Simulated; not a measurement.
**Al(OH)3 (AlH3O3): a spread of methods and bases**

Aim: run Al(OH)3 (AlH3O3) under a spread of inputs, and see what each costs and gives.

The runs use an electronic-structure code, Gaussian basis; the settings change from run to run.

## 1. The relaxed structure

The geometry comes from an earlier relaxation with PBE-D4 in a triple-zeta def2 set; it is a stationary point, not always the lowest conformer.

7 atoms, charge 0, spin multiplicity 1.

Atoms are counted from 1 here; the program's logs count them from 0.

Bond lengths: Al1–O2 1.707 Å, Al1–O4 1.707 Å, Al1–O6 1.707 Å, O2–H3 0.967 Å, O4–H5 0.967 Å, O6–H7 0.967 Å. Angles: O2–Al1–O4 120.0°, O2–Al1–O6 120.0°, O4–Al1–O6 120.0°, Al1–O2–H3 120.3°, Al1–O4–H5 120.3°, Al1–O6–H7 120.4°.

## 2. CAM-B3LYP/def2-mTZVP

Options: charge -1, multiplicity 2.

Input file in.yaml:

```yaml
crystal:
  periodic: [false, false, false]
  atoms:
    - {symbol: Al, position_ang: [-0.000283, -0.000075, 0.000378]}
    - {symbol: O, position_ang: [1.610733, 0.312322, 0.471476]}
    - {symbol: H, position_ang: [2.280372, -0.382895, 0.412165]}
    - {symbol: O, position_ang: [-1.175367, 1.233948, 0.107672]}
    - {symbol: H, position_ang: [-0.933173, 2.111103, 0.435153]}
    - {symbol: O, position_ang: [-0.435691, -1.545880, -0.579117]}
    - {symbol: H, position_ang: [-1.346581, -1.728524, -0.847726]}
basis:
  gaussian: {orbitals: def2-mTZVP}
total_charge: -1
magnetization: {spin_polarized: true, initial_magnetization: 1}
hamiltonian: {xc: {name: CAM-B3LYP}}
scf: {omitted_lower_state_checks: [starts]}
output: {forces: true}
```

Run with:

```
dft run in.yaml --threads 4 --pin off --events-out ev --progress --plain --max-ram 3916MiB
```

What it wrote:

```text
Functional definition: CAM-B3LYP
  name "CAM-B3LYP"
  cite "Yanai, Tew & Handy, Chem. Phys. Lett. 393, 51 (2004) doi:10.1016/j.cplett.2004.06.011"
  cite "Iikura, Tsuneda, Yanai & Hirao, J. Chem. Phys. 115, 3540 (2001) doi:10.1063/1.1383587"
  cite "Becke, Phys. Rev. A 38, 3098 (1988) doi:10.1103/PhysRevA.38.3098"
  cite "Lee, Yang & Parr, Phys. Rev. B 37, 785 (1988) doi:10.1103/PhysRevB.37.785"
  cite "Vosko, Wilk & Nusair, Can. J. Phys. 58, 1200 (1980) doi:10.1139/p80-159"
  parameter alpha = 0.19
  parameter beta = 0.46
  parameter omega = 0.33/bohr
  parameter ac = 0.81
  # Exact exchange under (alpha + beta erf(omega r))/r, Becke's under what is left of 1/r.
  exchange = (1 - alpha - beta)*b88_x + beta*b88_x_sr(omega) + alpha*exact_x + beta*exact_x_lr(omega)
  correlation = (1 - ac)*vwn5_c + ac*lyp_c
these checks for a lower state are left out or cut short: starts
836 factors; their error is unknown
292 factors; integrals over basis functions are off by at most 1.6e-5 eV
mean field evaluation 1: about -12786.3696 eV, gradient 3.8e1 eV
mean field evaluation 2: about -12782.0372 eV, gradient 5.4e1 eV
mean field evaluation 4: about -12791.2963 eV, gradient 3.5e-1 eV
mean field evaluation 8: about -12791.3371 eV, gradient 8.3e-2 eV
mean field evaluation 16: about -12791.3371 eV, gradient 7.4e-5 eV
mean field -12791.33710543 eV, -470.0729683449 hartree, gradient 7.4e-5 eV, S^2 0.751954; 0 other end points of the search recorded, 0 dependent functions left out
the calculation of the forces begins
reference -12791.33722612 eV, -470.0729727800 hartree; 21, 20 occupied and 82, 83 virtual orbitals, 836 factors
Total energy: -12791.33722612 eV, -470.0729727800 hartree
Atom 0 at    -0.000283    -0.000075     0.000378 Å, force    -0.003264    -0.001934     0.005771 eV/Å
Atom 1 at     1.610733     0.312322     0.471476 Å, force     0.706331     0.343995     0.268256 eV/Å
Atom 2 at     2.280372    -0.382895     0.412165 Å, force     0.002438    -0.146313    -0.044536 eV/Å
Atom 3 at    -1.175367     1.233948     0.107672 Å, force    -0.695467     0.449702    -0.025409 eV/Å
Atom 4 at    -0.933173     2.111103     0.435153 Å, force     0.127451     0.066328     0.050268 eV/Å
Atom 5 at    -0.435691    -1.545880    -0.579117 Å, force    -0.006351    -0.791960    -0.248703 eV/Å
Atom 6 at    -1.346581    -1.728524    -0.847726 Å, force    -0.131138     0.080182    -0.005647 eV/Å
Dipole moment:     0.000474     0.000179    -0.001377 e Å
Checks for a lower state left out: starts
```

It took 1.8 s on 4 threads of Arm Neoverse V2, shared host.

Largest force 0.830 eV/Å, ⟨S²⟩ 0.752.

## 3. r2SCAN50/def2-SVP

Options: D3(BJ) with three-body dispersion.

in.yaml: that of step 2 with these lines changed.

```diff
@@ -11,6 +11,4 @@
 basis:
-  gaussian: {orbitals: def2-mTZVP}
-total_charge: -1
-magnetization: {spin_polarized: true, initial_magnetization: 1}
-hamiltonian: {xc: {name: CAM-B3LYP}}
+  gaussian: {orbitals: def2-SVP}
+hamiltonian: {xc: {name: r2SCAN50}, dispersion: d3bjatm}
 scf: {omitted_lower_state_checks: [starts]}
```

Launched as before.

What it wrote:

```text
Functional definition: r2SCAN50
  name "r2SCAN50"
  cite "Bursch, Neugebauer, Ehlert & Grimme, J. Chem. Phys. 156, 134105 (2022) doi:10.1063/5.0086040"
  cite "Furness, Kaplan, Ning, Perdew & Sun, J. Phys. Chem. Lett. 11, 8208 (2020) doi:10.1021/acs.jpclett.0c02405"
  cite "Furness, Kaplan, Ning, Perdew & Sun, J. Phys. Chem. Lett. 11, 9248 (2020) doi:10.1021/acs.jpclett.0c03077"
  parent r2scan
  parameter a = 0.5
  parameter k0 = 0.174
  parameter k1 = 0.065
  parameter a1 = 4.9479
  exchange = (1 - a)*r2scan_x(k0 = k0, k1 = k1, a1 = a1) + a*exact_x
  correlation = r2scan_c
these checks for a lower state are left out or cut short: starts
701 factors; integrals over basis functions are off by at most 8.2e-4 eV
mean field evaluation 1: about -12769.8398 eV, gradient 7.0e1 eV
mean field evaluation 2: about -12768.6001 eV, gradient 7.5e1 eV
mean field evaluation 4: about -12778.2577 eV, gradient 1.9e0 eV
mean field evaluation 8: about -12778.5679 eV, gradient 8.4e-2 eV
mean field evaluation 16: about -12778.5679 eV, gradient 2.3e-5 eV
mean field -12778.56790631 eV, -469.6037089323 hartree, gradient 2.3e-5 eV, S^2 0.000000; 0 other end points of the search recorded, 0 dependent functions left out
the calculation of the forces begins
reference -12778.56791291 eV, -469.6037091751 hartree; 20, 20 occupied and 55, 55 virtual orbitals, 701 factors
Total energy: -12778.59959397 eV, -469.6048734324 hartree
Atom 0 at    -0.000283    -0.000075     0.000378 Å, force    -0.001167     0.001011    -0.003330 eV/Å
Atom 1 at     1.610733     0.312322     0.471476 Å, force    -0.015456    -0.953762    -0.297698 eV/Å
Atom 2 at     2.280372    -0.382895     0.412165 Å, force    -0.664843     0.782917     0.087642 eV/Å
Atom 3 at    -1.175367     1.233948     0.107672 Å, force     0.854267     0.406597     0.325837 eV/Å
Atom 4 at    -0.933173     2.111103     0.435153 Å, force    -0.323082    -0.912076    -0.357194 eV/Å
Atom 5 at    -0.435691    -1.545880    -0.579117 Å, force    -0.835836     0.544986    -0.025205 eV/Å
Atom 6 at    -1.346581    -1.728524    -0.847726 Å, force     0.986117     0.130327     0.269948 eV/Å
Dipole moment:     0.000034    -0.000615     0.000338 e Å
Checks for a lower state left out: starts
```

Run time: 1.4 s. Hardware: 4 threads of Arm Neoverse V2, shared host.

Largest force 1.031 eV/Å, dipole 0.00 D.

## 4. B3LYP/def2-TZVP

This run has density fitting with cc-pVTZ-jkfit, a grid of angular degree 23, a point charge of 2.00 e beside it, the search for lower states set to off.

in.yaml: that of step 3 with these lines changed.

```diff
@@ -11,5 +11,5 @@
 basis:
-  gaussian: {orbitals: def2-SVP}
-hamiltonian: {xc: {name: r2SCAN50}, dispersion: d3bjatm}
-scf: {omitted_lower_state_checks: [starts]}
+  gaussian: {orbitals: def2-TZVP, fitting: {mean_field: cc-pVTZ-jkfit}, final_grid: {core_spheres: 8, valence_spheres: 7, degree: 23}, point_charges: [{charge: 2.00, position_ang: [5.515, 0.215, -0.396]}]}
+hamiltonian: {xc: {name: B3LYP}}
+scf: {lower_state_search: off}
 output: {forces: true}
```

Launched as before.

What it wrote:

```text
Functional definition: B3LYP
  name "B3LYP"
  cite "Stephens, Devlin, Chabalowski & Frisch, J. Phys. Chem. 98, 11623 (1994) doi:10.1021/j100096a001"
  cite "Becke, Phys. Rev. A 38, 3098 (1988) doi:10.1103/PhysRevA.38.3098"
  cite "Lee, Yang & Parr, Phys. Rev. B 37, 785 (1988) doi:10.1103/PhysRevB.37.785"
  cite "Vosko, Wilk & Nusair, Can. J. Phys. 58, 1200 (1980) doi:10.1139/p80-159"
  parameter a0 = 0.2
  parameter ax = 0.72
  parameter ac = 0.81
  exchange = (1 - a0 - ax)*slater_x + ax*b88_x + a0*exact_x
  correlation = (1 - ac)*vwn_rpa_c + ac*lyp_c
these checks for a lower state are left out or cut short: stability, starts, cluster_reference, orbital_swaps, neighbouring_geometries, increment
448 factors; integrals over basis functions are off by at most 7.1e-1 eV
mean field evaluation 1: about -12779.2154 eV, gradient 1.0e2 eV
mean field evaluation 2: about -12733.5619 eV, gradient 1.8e2 eV
mean field evaluation 4: about -12795.1715 eV, gradient 1.5e1 eV
mean field evaluation 8: about -12795.5357 eV, gradient 2.5e-1 eV
mean field evaluation 16: about -12795.5358 eV, gradient 5.1e-6 eV
mean field -12795.53575476 eV, -470.2272658617 hartree, gradient 5.1e-6 eV, S^2 0.000000; 0 other end points of the search recorded, 0 dependent functions left out
the calculation of the forces begins
reference -12795.53597666 eV, -470.2272740165 hartree; 20, 20 occupied and 128, 128 virtual orbitals, 448 factors
Total energy: -12795.53597666 eV, -470.2272740165 hartree
Atom 0 at    -0.000283    -0.000075     0.000378 Å, force    -1.979244    -0.242928    -0.228638 eV/Å
Atom 1 at     1.610733     0.312322     0.471476 Å, force     1.726544    -0.043503    -0.249787 eV/Å
Atom 2 at     2.280372    -0.382895     0.412165 Å, force    -0.886163    -0.137494     0.206858 eV/Å
Atom 3 at    -1.175367     1.233948     0.107672 Å, force     1.017092    -0.081689     0.113159 eV/Å
Atom 4 at    -0.933173     2.111103     0.435153 Å, force    -0.317690    -0.213352    -0.096428 eV/Å
Atom 5 at    -0.435691    -1.545880    -0.579117 Å, force     0.314740     0.591144     0.141748 eV/Å
Atom 6 at    -1.346581    -1.728524    -0.847726 Å, force     0.275083    -0.015993     0.076508 eV/Å
Dipole moment:    -0.390703     0.004245     0.008965 e Å
Checks for a lower state left out: stability, starts, cluster_reference, orbital_swaps, neighbouring_geometries, increment
```

Wall time 0.5 s (4 threads of Arm Neoverse V2, shared host).

Largest force 2.007 eV/Å, dipole 1.88 D.

## 5. wB97M-V/6-31G*

Set apart from the defaults: charge +1, multiplicity 2, restricted open-shell orbitals, atoms shaken by 0.08 Å, relativity set to scalar.

Input file in.yaml:

```yaml
crystal:
  periodic: [false, false, false]
  atoms:
    - {symbol: Al, position_ang: [0.000460, -0.022883, 0.148187]}
    - {symbol: O, position_ang: [1.592836, 0.269961, 0.474194]}
    - {symbol: H, position_ang: [2.266542, -0.413856, 0.458392]}
    - {symbol: O, position_ang: [-1.095562, 1.342570, 0.038566]}
    - {symbol: H, position_ang: [-0.924805, 2.027082, 0.240389]}
    - {symbol: O, position_ang: [-0.380656, -1.502794, -0.488712]}
    - {symbol: H, position_ang: [-1.328213, -1.812567, -0.860966]}
basis:
  gaussian: {orbitals: "6-31G*"}
total_charge: 1
magnetization: {spin_polarized: false, initial_magnetization: 1}
hamiltonian: {xc: {name: wB97M-V}, pseudopotentials: {relativity: scalar}}
scf: {omitted_lower_state_checks: [starts]}
output: {forces: true}
```

Launched as before.

What it wrote:

```text
Functional definition: wB97M-V
  name "wB97M-V"
  cite "Mardirossian & Head-Gordon, J. Chem. Phys. 144, 214110 (2016) doi:10.1063/1.4952647"
  cite "Becke, J. Chem. Phys. 107, 8554 (1997) doi:10.1063/1.475007"
  cite "Vydrov & Van Voorhis, J. Chem. Phys. 133, 244103 (2010) doi:10.1063/1.3521275"
  # Of w^i u^j: cxij and so on, Table III.
  parameter omega = 0.3/bohr
  parameter cx = 0.15
  parameter cx01 = 1.007
  parameter cx10 = 0.259
  parameter css00 = 0.443
  parameter css04 = -1.437
  parameter css10 = -4.535
  parameter css20 = -3.390
  parameter css43 = 4.278
  parameter cos00 = 1.000
  parameter cos10 = 1.358
  parameter cos20 = 2.924
  parameter cos21 = -8.812
  parameter cos60 = -1.390
  parameter cos61 = 9.142
  parameter b = 6.0
  parameter c = 0.01
  gx(w, u) = 1 - cx + cx01*u + cx10*w
  gss(w, u) = css00 + css04*u^4 + css10*w + css20*w^2 + css43*w^4*u^3
  gos(w, u) = cos00 + cos10*w + (cos20 + cos21*u)*w^2 + (cos60 + cos61*u)*w^6
  exchange = spin_sum(e_x_unif_sr(omega)*gx(b97_w, b97_u_x)) + cx*exact_x_sr(omega) + exact_x_lr(omega)
  correlation = spin_sum(e_c_pw_mod_same_spin*gss(b97_w, b97_u_same))
      + integral(e_c_pw_mod_opposite_spin*gos(b97_w_opposite, b97_u_opposite)) + vv10(b, c)
these checks for a lower state are left out or cut short: starts
636 factors; integrals over basis functions are off by at most 6.3e-4 eV
184 factors; integrals over basis functions are off by at most 4.0e-6 eV
mean field evaluation 1: about -12773.0038 eV, gradient 9.3e1 eV
mean field evaluation 2: about -12773.0783 eV, gradient 9.3e1 eV
mean field evaluation 4: about -12783.7461 eV, gradient 4.5e1 eV
mean field evaluation 8: about -12786.8291 eV, gradient 2.6e1 eV
mean field evaluation 16: about -12788.3324 eV, gradient 3.8e-1 eV
mean field -12788.33305153 eV, -469.9625714001 hartree, gradient 1.9e-5 eV, S^2 0.750000; 0 other end points of the search recorded, 0 dependent functions left out
the calculation of the forces begins
reference -12788.33310516 eV, -469.9625733710 hartree; 20, 19 occupied and 50, 51 virtual orbitals, 636 factors
Total energy: -12788.33310516 eV, -469.9625733710 hartree
Relativity: scalar
Atom 0 at     0.000460    -0.022883     0.148187 Å, force    -3.237409     1.338063    -0.673563 eV/Å
Atom 1 at     1.592836     0.269961     0.474194 Å, force     1.717331     0.980681     0.676907 eV/Å
Atom 2 at     2.266542    -0.413856     0.458392 Å, force     0.898302    -0.567677    -0.027908 eV/Å
Atom 3 at    -1.095562     1.342570     0.038566 Å, force    -5.737347   -28.176558    -7.755596 eV/Å
Atom 4 at    -0.924805     2.027082     0.240389 Å, force     6.553166    27.755207     8.085288 eV/Å
Atom 5 at    -0.380656    -1.502794    -0.488712 Å, force    -3.237780    -2.266347    -1.453336 eV/Å
Atom 6 at    -1.328213    -1.812567    -0.860966 Å, force     3.043737     0.936632     1.148209 eV/Å
Dipole moment:     0.131301    -0.127414     0.178094 e Å
Checks for a lower state left out: starts
```

It took 7 s on 4 threads of Arm Neoverse V2, shared host.

Largest force 29.782 eV/Å.

## 6. The runs in one table

```csv
level,charge,multiplicity,geometry,functions,energy (eV),time
CAM-B3LYP/def2-mTZVP,-1,2,relaxed,103,-12791.337,1.8 s
r2SCAN50/def2-SVP,0,1,relaxed,75,-12778.600,1.4 s
B3LYP/def2-TZVP,0,1,"relaxed, point charge",148,-12795.536,0.5 s
wB97M-V/6-31G*,1,2,shaken,70,-12788.333,7 s
```

## 7. Results

| quantity | value |
| --- | --- |
| runs | 4 |
| quickest | B3LYP/def2-TZVP, 0.5 s |
| slowest | wB97M-V/6-31G*, 7 s |

In words: The runs differ in state or geometry as well as level, so their energies can't be set against each other. wB97M-V/6-31G* took 14 times as long as B3LYP/def2-TZVP. The jobs differ in tasks and options as well as level. At the PBE-D4/def2-TZVP geometry and in the same state, the sound runs without point charges leave forces up to 1.03 eV/Å (r2SCAN50/def2-SVP).
